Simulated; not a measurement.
Task: BeO (wurtzite, space group No. 186) is relaxed with the unnamed program at the LDA level (PAW). What lattice parameters of the conventional cell result?

Result: a = 2.665 Å, c = 4.329 Å.

Task: Give the free coordinates with the occupied sites.

Result: In one choice of origin and axes:

```
atom  site  symmetry       x       y       z
----  ----  --------  ------  ------  ------
Be      2b       3m.  0.3333  0.6667  0.0000
O       2b       3m.  0.3333  0.6667  0.3775
```

Task: Is it a metal or does it have a gap at this level?

Result: A gap of 7.94 eV, direct.

Measured, for comparison: gap (eV) 11.29 [Γ/Γ; static lattice; as given in Anna Miglio, Véronique Brousseau-Couture, Emile Godbout et al., npj Computational Materials (2020), arXiv:2011.12765] against 7.94. The calculation is for a static lattice.

Space group P6_3mc (wurtzite). The cell was relaxed with LDA under the symmetry of its start; phonons on a q-mesh show no instability.

Potentials: the later of the program's two PAW sets.
